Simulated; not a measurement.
**MgNaH (singlet): one geometry, many settings at angle Na1–Mg2–H3 = 103.3°**

Aim: run MgNaH (singlet) at one geometry under a spread of methods and options, and see what each costs and gives.

The runs use an electronic-structure code, Gaussian basis; the settings change from run to run.

26 further runs of the same task are left out: 14 for a known fault of the program, 9 that didn't finish, 3 set aside as unsound or not needed. Runs told in other sessions of the task aren't counted.

## (1) What is computed

The geometry derives from a PBE0/def2-TZVP stationary point (not a proven minimum). One angle is set to the value named; bond lengths are kept.

3 atoms, charge 0, spin multiplicity 1.

Atoms are counted from 1 here; the program's logs count them from 0.

Bond lengths: Na1–Mg2 3.016 Å, Mg2–H3 1.747 Å. Angles: Na1–Mg2–H3 103.3°.

## (2) BCCD on RHF/def2-SVPD

Input file in.yaml:

```yaml
crystal:
  periodic: [false, false, false]
  atoms:
    - {symbol: Na, position_ang: [0.958069, 0.000000, 1.268143]}
    - {symbol: Mg, position_ang: [-0.913311, 0.000000, -1.097189]}
    - {symbol: H, position_ang: [0.170887, 0.000000, -2.467561]}
basis:
  gaussian: {orbitals: def2-SVPD}
magnetization: {spin_polarized: false}
hamiltonian: {pseudopotentials: {relativity: scalar}}
correlation: {method: bccd, electrons: all}
```

The run is started by

```console
dft run in.yaml --threads 1 --pin off --events-out ev --progress --plain --max-ram 2393MiB
```

Log:

```text
Functional definition: HF
  name "HF"
  cite "Fock, Z. Phys. 61, 126 (1930) doi:10.1007/BF01340294"
  parent pbe
  exchange = exact_x
  correlation = 0
393 factors; integrals over basis functions are off by at most 3.5e-4 eV
mean field evaluation 1: about -9859.2224 eV, gradient 7.1e0 eV
mean field evaluation 2: about -9859.2332 eV, gradient 7.1e0 eV
mean field evaluation 4: about -9859.7217 eV, gradient 5.1e-1 eV
mean field evaluation 8: about -9859.7267 eV, gradient 6.5e-4 eV
mean field evaluation 16: about -9859.7267 eV, gradient 1.1e-6 eV
mean field -9859.72665299 eV, -362.3382713345 hartree, gradient 1.1e-6 eV, S^2 0.000000; 0 other end points of the search recorded, 0 dependent functions left out; unrestricted orbitals would lower it
reference -9859.72665299 eV, -362.3382713345 hartree; 12, 12 occupied and 35, 35 virtual orbitals, 393 factors
second order -1.51567430 eV of doubles, -0.00000000 eV of singles
cycle   1  -1.83205701 eV  change   -3.2e-1 eV  update   7.3e-2
cycle   2  -2.01417309 eV  change   -1.8e-1 eV  update   3.4e-2
cycle   3  -2.02016747 eV  change   -6.0e-3 eV  update   1.0e-2
cycle   4  -2.02059708 eV  change   -4.3e-4 eV  update   5.0e-3
cycle   5  -2.02144397 eV  change   -8.5e-4 eV  update   2.0e-3
cycle   6  -2.02122895 eV  change    2.2e-4 eV  update   8.7e-4
cycle   7  -2.02107836 eV  change    1.5e-4 eV  update   3.2e-4
cycle   8  -2.02116895 eV  change   -9.1e-5 eV  update   1.4e-4
cycle   9  -2.02119031 eV  change   -2.1e-5 eV  update   5.8e-5
cycle  10  -2.02116336 eV  change    2.7e-5 eV  update   2.5e-5
Total energy: -9861.74781635 eV, -362.4125477180 hartree
Relativity: scalar
```

Run time: 0.81 s. Hardware: 1 thread of Intel Xeon at 2.60GHz, shared host.

From the report: correlation -2.0212 eV; largest double amplitude 0.10.

## (3) CASCI(2,2)/STO-3G

Input file in.yaml:

```yaml
crystal:
  periodic: [false, false, false]
  atoms:
    - {symbol: Na, position_ang: [0.958069, 0.000000, 1.268143]}
    - {symbol: Mg, position_ang: [-0.913311, 0.000000, -1.097189]}
    - {symbol: H, position_ang: [0.170887, 0.000000, -2.467561]}
basis:
  gaussian: {orbitals: STO-3G}
correlation: {active_space: {window: {electrons: 2, orbitals: 2}, fixed_orbitals: true, states: [{multiplicity: 1, weights: [1, 0.5]}, {multiplicity: 3, weights: [1]}]}}
```

Launched as before.

Log:

```text
Functional definition: HF
  name "HF"
  cite "Fock, Z. Phys. 61, 126 (1930) doi:10.1007/BF01340294"
  parent pbe
  exchange = exact_x
  correlation = 0
297 factors; integrals over basis functions are off by at most 3.5e-8 eV
mean field evaluation 1: about -9719.1992 eV, gradient 1.7e1 eV
mean field evaluation 2: about -9719.2312 eV, gradient 1.7e1 eV
mean field evaluation 4: about -9721.4859 eV, gradient 1.6e0 eV
mean field evaluation 8: about -9721.5084 eV, gradient 7.2e-4 eV
mean field -9721.50844245 eV, -357.2588457850 hartree, gradient 9.9e-7 eV, S^2 0.000000; 0 other end points of the search recorded, 0 dependent functions left out
reference -9721.50844245 eV, -357.2588457850 hartree; 12, 12 occupied and 7, 7 virtual orbitals, 297 factors
state -9722.00726927 eV, -357.2771773325 hartree
state -9717.96062723 eV, -357.1284659804 hartree
state -9720.68879740 eV, -357.2287243849 hartree
Total energy: -9720.67055211 eV, -357.2280538830 hartree
```

Wall time 0.12 s (1 thread of Intel Xeon at 2.60GHz, shared host).

From the report: 4 determinants; active occupations (of the averaged states) 1.34, 0.66.

## (4) CCSDT(Q) on RHF/def2-TZVP

Input file in.yaml:

```yaml
crystal:
  periodic: [false, false, false]
  atoms:
    - {symbol: Na, position_ang: [0.958069, 0.000000, 1.268143]}
    - {symbol: Mg, position_ang: [-0.913311, 0.000000, -1.097189]}
    - {symbol: H, position_ang: [0.170887, 0.000000, -2.467561]}
basis:
  gaussian: {orbitals: def2-TZVP}
magnetization: {spin_polarized: false}
hamiltonian: {pseudopotentials: {relativity: none}}
correlation: {method: ccsdt_q, electrons: outside_noble_gas}
scf: {lower_state_search: off}
```

Launched as before.

Log, cut to the lines that bear on the results:

```text
Functional definition: HF
  name "HF"
  cite "Fock, Z. Phys. 61, 126 (1930) doi:10.1007/BF01340294"
  parent pbe
[...]
1024 factors; integrals over basis functions are off by at most 2.1e-7 eV
[...]
mean field -9850.40927374 eV, -361.9958639626 hartree, gradient 4.6e-6 eV, S^2 0.000000; 0 other end points of the search recorded, 0 dependent functions left out
10 core orbitals not correlated: weight in the atoms' cores, before any rotation towards them, 1.000 or more for the frozen orbitals, at most 0.000 for the correlated occupied ones
reference -9850.40927374 eV, -361.9958639626 hartree; 2, 2 occupied and 58, 58 virtual orbitals, 1024 factors
second order -1.28424392 eV of doubles, -0.00000000 eV of singles
cycle   1  -1.58030173 eV  change   -3.0e-1 eV  update   7.4e-2
[...]
cycle  18  -1.80994668 eV  change    1.5e-7 eV  update   4.2e-7
perturbative correction -0.00125710 eV, -0.0000461974 hartree
Total energy: -9852.22047751 eV, -362.0624244737 hartree
Checks for a lower state left out: stability, starts, cluster_reference, orbital_swaps, neighbouring_geometries, increment
```

It took 5.5 s on 1 thread of Intel Xeon at 2.60GHz, shared host.

From the report: correlation -1.8112 eV; T1 0.018; largest double amplitude 0.11.

## (5) NEVPT2(2,6)/def2-SVPD

Input file in.yaml:

```yaml
crystal:
  periodic: [false, false, false]
  atoms:
    - {symbol: Na, position_ang: [0.958069, 0.000000, 1.268143]}
    - {symbol: Mg, position_ang: [-0.913311, 0.000000, -1.097189]}
    - {symbol: H, position_ang: [0.170887, 0.000000, -2.467561]}
basis:
  gaussian: {orbitals: def2-SVPD}
correlation: {method: sc_nevpt2, electrons: outside_noble_gas, active_space: {window: {electrons: 2, orbitals: 6}}}
scf: {lower_state_search: off}
output: {forces: true}
```

Same command.

Log, cut to the lines that bear on the results:

```text
Functional definition: HF
  name "HF"
  cite "Fock, Z. Phys. 61, 126 (1930) doi:10.1007/BF01340294"
  parent pbe
[...]
393 factors; integrals over basis functions are off by at most 3.5e-4 eV
[...]
mean field -9846.84533731 eV, -361.8648917147 hartree, gradient 1.1e-6 eV, S^2 0.000000; 0 other end points of the search recorded, 0 dependent functions left out
reference -9846.84533731 eV, -361.8648917147 hartree; 12, 12 occupied and 35, 35 virtual orbitals, 393 factors
state -9847.63854267 eV, -361.8940414738 hartree
state -9847.63854267 eV, -361.8940414738 hartree; corrected -9848.37735985 eV, -361.9211925046 hartree
[...]
Total energy: -9848.37735985 eV, -361.9211925046 hartree
Atom 0 at     0.958069     0.000000     1.268143 Å, force    -0.068837     0.000000     0.266193 eV/Å
Atom 1 at    -0.913311     0.000000    -1.097189 Å, force     0.232411     0.000000     0.136697 eV/Å
Atom 2 at     0.170887     0.000000    -2.467561 Å, force    -0.163574    -0.000000    -0.402890 eV/Å
Dipole moment:     0.526452     0.000000     0.868484 e Å
Checks for a lower state left out: stability, starts, cluster_reference, orbital_swaps, neighbouring_geometries, increment
```

Run time: 2.4 s. Hardware: 1 thread of Intel Xeon at 2.60GHz, shared host.

From the report: 26 determinants; active occupations 1.84, 0.08, 0.05, 0.02, 0.01, 0.00.

## (6) CCSDT on UHF/STO-3G

Input file in.yaml:

```yaml
crystal:
  periodic: [false, false, false]
  atoms:
    - {symbol: Na, position_ang: [0.958069, 0.000000, 1.268143]}
    - {symbol: Mg, position_ang: [-0.913311, 0.000000, -1.097189]}
    - {symbol: H, position_ang: [0.170887, 0.000000, -2.467561]}
basis:
  gaussian: {orbitals: STO-3G}
magnetization: {spin_polarized: true, initial_magnetization: 0}
correlation: {method: ccsdt, electrons: outside_noble_gas}
scf: {lower_state_search: light}
```

Launched as before.

Log, cut to the lines that bear on the results:

```text
Functional definition: HF
  name "HF"
  cite "Fock, Z. Phys. 61, 126 (1930) doi:10.1007/BF01340294"
  parent pbe
[...]
297 factors; integrals over basis functions are off by at most 3.5e-8 eV
[...]
mean field -9721.90882547 eV, -357.2735595894 hartree, gradient 4.0e-6 eV, S^2 0.644304; 7 other end points of the search recorded, 0 dependent functions left out
determinant -9721.90882547 eV, -357.2735595894 hartree, with singles and doubles -9722.84324119 eV, -357.3078987338 hartree
determinant -9719.25960941 eV, -357.1762026949 hartree, with singles and doubles -9720.90696375 eV, -357.2367418503 hartree
determinant -9721.50844245 eV, -357.2588457850 hartree, with singles and doubles -9722.89164956 eV, -357.3096777086 hartree
10 core orbitals not correlated: weight in the atoms' cores, before any rotation towards them, 1.000 or more for the frozen orbitals, at most 0.000 for the correlated occupied ones
reference -9721.90882547 eV, -357.2735595894 hartree; 2, 2 occupied and 7, 7 virtual orbitals, 297 factors
second order -0.41958218 eV of doubles, -0.00000000 eV of singles
cycle   1  -0.56273588 eV  change   -1.4e-1 eV  update   5.1e-2
[...]
cycle  26  -1.01718859 eV  change   -1.2e-7 eV  update   6.2e-8
Total energy: -9722.92601405 eV, -357.3109405805 hartree
```

Wall time 1 s (1 thread of Intel Xeon at 2.60GHz, shared host).

From the report: ⟨S²⟩ of the determinant 0.644 (pure singlet: 0.00); correlation -1.0172 eV; T1 0.157; largest double amplitude 0.37. The determinant of CCSDT (⟨S²⟩ 0.64) is far from a pure spin state, so its energy mixes those of several spin states; high orders of coupled cluster remove much of that, low ones don't.

## (7) CCSDT(Q) on RHF/def2-SVP

Input file in.yaml:

```yaml
crystal:
  periodic: [false, false, false]
  atoms:
    - {symbol: Na, position_ang: [0.958069, 0.000000, 1.268143]}
    - {symbol: Mg, position_ang: [-0.913311, 0.000000, -1.097189]}
    - {symbol: H, position_ang: [0.170887, 0.000000, -2.467561]}
basis:
  gaussian: {orbitals: def2-SVP, fitting: {mean_field: def2-universal-jkfit}}
magnetization: {spin_polarized: false}
correlation: {method: ccsdt_q, electrons: outside_noble_gas}
output: {forces: true}
```

The command is unchanged.

Log, cut to the lines that bear on the results:

```text
Functional definition: HF
  name "HF"
  cite "Fock, Z. Phys. 61, 126 (1930) doi:10.1007/BF01340294"
  parent pbe
[...]
242 factors; integrals over basis functions are off by at most 5.4e-1 eV
[...]
mean field -9846.82697688 eV, -361.8642169812 hartree, gradient 2.7e-6 eV, S^2 0.000000; 0 other end points of the search recorded, 0 dependent functions left out; unrestricted orbitals would lower it
10 core orbitals not correlated: weight in the atoms' cores, before any rotation towards them, 1.000 or more for the frozen orbitals, at most 0.000 for the correlated occupied ones
reference -9846.82697688 eV, -361.8642169812 hartree; 2, 2 occupied and 26, 26 virtual orbitals, 242 factors
second order -1.18997018 eV of doubles, -0.00000000 eV of singles
cycle   1  -1.50737176 eV  change   -3.2e-1 eV  update   7.5e-2
[...]
cycle  18  -1.73754751 eV  change   -1.0e-7 eV  update   3.3e-7
perturbative correction -0.00106968 eV, -0.0000393098 hartree
[...]
Total energy: -9848.56559406 eV, -361.9281099841 hartree
Atom 0 at     0.958069     0.000000     1.268143 Å, force    -0.071488     0.000000     0.280354 eV/Å
Atom 1 at    -0.913311     0.000000    -1.097189 Å, force     0.260940     0.000000     0.120055 eV/Å
Atom 2 at     0.170887     0.000000    -2.467561 Å, force    -0.189452    -0.000000    -0.400408 eV/Å
Dipole moment:     0.507331    -0.000000     0.825430 e Å
```

Wall time 2.3 s (1 thread of Intel Xeon at 2.60GHz, shared host).

From the report: correlation -1.7386 eV; T1 0.018; largest double amplitude 0.13.

## (8) HF/6-31G

Input file in.yaml:

```yaml
crystal:
  periodic: [false, false, false]
  atoms:
    - {symbol: Na, position_ang: [0.958069, 0.000000, 1.268143]}
    - {symbol: Mg, position_ang: [-0.913311, 0.000000, -1.097189]}
    - {symbol: H, position_ang: [0.170887, 0.000000, -2.467561]}
basis:
  gaussian: {orbitals: 6-31G}
magnetization: {spin_polarized: true, initial_magnetization: 0}
hamiltonian: {xc: hf}
output: {forces: true, orbitals: {seedname: orbitals}}
```

The command is unchanged.

Log, cut to the lines that bear on the results:

```text
Functional definition: HF
  name "HF"
  cite "Fock, Z. Phys. 61, 126 (1930) doi:10.1007/BF01340294"
  parent pbe
[...]
296 factors; integrals over basis functions are off by at most 1.1e-4 eV
[...]
mean field -9849.75950547 eV, -361.9719854191 hartree, gradient 1.4e-5 eV, S^2 0.577164; 2 other end points of the search recorded, 0 dependent functions left out
[...]
reference -9849.75950547 eV, -361.9719854191 hartree; 12, 12 occupied and 16, 16 virtual orbitals, 296 factors
Total energy: -9849.75950547 eV, -361.9719854191 hartree
Atom 0 at     0.958069     0.000000     1.268143 Å, force     0.145960     0.000000     0.410014 eV/Å
Atom 1 at    -0.913311     0.000000    -1.097189 Å, force    -0.117453    -0.000000    -0.056774 eV/Å
Atom 2 at     0.170887     0.000000    -2.467561 Å, force    -0.028508     0.000000    -0.353240 eV/Å
Dipole moment:     0.255108     0.000000     0.638612 e Å
```

Wall time 0.51 s (1 thread of Intel Xeon at 2.60GHz, shared host).

From the report: ⟨S²⟩ of the determinant 0.577 (pure singlet: 0.00). The determinant of HF (⟨S²⟩ 0.58) is far from a pure spin state, so its energy mixes those of several spin states; that is harmless only where they are near-degenerate.

## (9) MRCISD+Q(4,3)/STO-3G

Input file in.yaml:

```yaml
crystal:
  periodic: [false, false, false]
  atoms:
    - {symbol: Na, position_ang: [0.958069, 0.000000, 1.268143]}
    - {symbol: Mg, position_ang: [-0.913311, 0.000000, -1.097189]}
    - {symbol: H, position_ang: [0.170887, 0.000000, -2.467561]}
basis:
  gaussian: {orbitals: STO-3G}
correlation: {method: fic_mrcisd_q, electrons: valence, active_space: {window: {electrons: 4, orbitals: 3}}}
accuracy: high
scf: {lower_state_search: off}
```

Same command.

Log, cut to the lines that bear on the results:

```text
Functional definition: HF
  name "HF"
  cite "Fock, Z. Phys. 61, 126 (1930) doi:10.1007/BF01340294"
  parent pbe
[...]
304 factors; integrals over basis functions are off by at most 1.7e-8 eV
[...]
mean field -9721.50844246 eV, -357.2588457852 hartree, gradient 9.9e-8 eV, S^2 0.000000; 0 other end points of the search recorded, 0 dependent functions left out
reference -9721.50844246 eV, -357.2588457852 hartree; 12, 12 occupied and 7, 7 virtual orbitals, 304 factors
state -9722.33763330 eV, -357.2893179866 hartree
contracted CI cycle   1: correlation 0.00000000 eV, 0.0000000000 hartree, residual 1.48e1 eV
contracted CI cycle   2: correlation -1.98323458 eV, -0.0728825266 hartree, residual 2.83e0 eV
contracted CI cycle   3: correlation -2.13013771 eV, -0.0782811169 hartree, residual 7.78e-1 eV
contracted CI cycle   4: correlation -2.14360585 eV, -0.0787760619 hartree, residual 2.06e-1 eV
contracted CI cycle   5: correlation -2.14413991 eV, -0.0787956885 hartree, residual 5.17e-2 eV
contracted CI cycle   6: correlation -2.14419399 eV, -0.0787976759 hartree, residual 1.72e-2 eV
contracted CI cycle   7: correlation -2.14419912 eV, -0.0787978641 hartree, residual 6.04e-3 eV
contracted CI cycle   8: correlation -2.14419967 eV, -0.0787978847 hartree, residual 1.72e-3 eV
contracted CI cycle   9: correlation -2.14419972 eV, -0.0787978863 hartree, residual 5.47e-4 eV
contracted CI cycle  10: correlation -2.14419972 eV, -0.0787978865 hartree, residual 1.62e-4 eV
contracted CI cycle  11: correlation -2.14419972 eV, -0.0787978865 hartree, residual 4.86e-5 eV
contracted CI cycle  12: correlation -2.14419972 eV, -0.0787978865 hartree, residual 1.40e-5 eV
state -9722.33763330 eV, -357.2893179866 hartree; corrected -9724.55266070 eV, -357.3707187423 hartree
Total energy: -9724.55266070 eV, -357.3707187423 hartree
Checks for a lower state left out: stability, starts, cluster_reference, orbital_swaps, neighbouring_geometries, increment
```

Run time: 0.39 s. Hardware: 1 thread of Intel Xeon at 2.60GHz, shared host.

From the report: 9 determinants; active occupations 2.00, 1.81, 0.19.

## (10) HF/def2-SVP

Input file in.yaml:

```yaml
crystal:
  periodic: [false, false, false]
  atoms:
    - {symbol: Na, position_ang: [0.958069, 0.000000, 1.268143]}
    - {symbol: Mg, position_ang: [-0.913311, 0.000000, -1.097189]}
    - {symbol: H, position_ang: [0.170887, 0.000000, -2.467561]}
basis:
  gaussian: {orbitals: def2-SVP}
magnetization: {spin_polarized: false}
hamiltonian: {xc: hf}
output: {orbitals: {seedname: orbitals}}
```

Launched as before.

Log:

```text
Functional definition: HF
  name "HF"
  cite "Fock, Z. Phys. 61, 126 (1930) doi:10.1007/BF01340294"
  parent pbe
  exchange = exact_x
  correlation = 0
330 factors; integrals over basis functions are off by at most 6.2e-4 eV
mean field evaluation 1: about -9846.3231 eV, gradient 7.0e0 eV
mean field evaluation 2: about -9846.3370 eV, gradient 7.1e0 eV
mean field evaluation 4: about -9846.8224 eV, gradient 4.9e-1 eV
mean field evaluation 8: about -9846.8267 eV, gradient 7.3e-4 eV
mean field -9846.82671155 eV, -361.8642072306 hartree, gradient 2.0e-5 eV, S^2 0.000000; 0 other end points of the search recorded, 0 dependent functions left out
reference -9846.82671155 eV, -361.8642072306 hartree; 12, 12 occupied and 26, 26 virtual orbitals, 330 factors
Total energy: -9846.82671155 eV, -361.8642072306 hartree
```

It took 0.15 s on 1 thread of Intel Xeon at 2.60GHz, shared host.

## (11) All runs side by side

```tsv
level	correlated	functions	energy (eV)	time
BCCD on RHF/def2-SVPD (relativity set)	all	47	-9861.7478	0.81 s
CASCI(2,2)/STO-3G (mean of several states)		19	-9720.6706	0.12 s
CCSDT(Q) on RHF/def2-TZVP	outside noble gas	70	-9852.2205	5.5 s
NEVPT2(2,6)/def2-SVPD	outside noble gas	47	-9848.3774	2.4 s
CCSDT on UHF/STO-3G	outside noble gas	19	-9722.9260	1 s
CCSDT(Q) on RHF/def2-SVP	outside noble gas	38	-9848.5656	2.3 s
HF/6-31G		28	-9849.7595	0.51 s
MRCISD+Q(4,3)/STO-3G	valence	19	-9724.5527	0.39 s
HF/def2-SVP		38	-9846.8267	0.15 s
```

## (12) What came out

| quantity | value |
| --- | --- |
| runs | 9 |
| quickest | CASCI(2,2)/STO-3G (mean of several states), 0.12 s |
| slowest | CCSDT(Q) on RHF/def2-TZVP, 5.5 s |

Total energies in different bases, with other cores or another treatment of relativity can't be set against each other. CCSDT(Q) on RHF/def2-TZVP took 46 times as long as CASCI(2,2)/STO-3G (mean of several states); the jobs differ in more than the method.
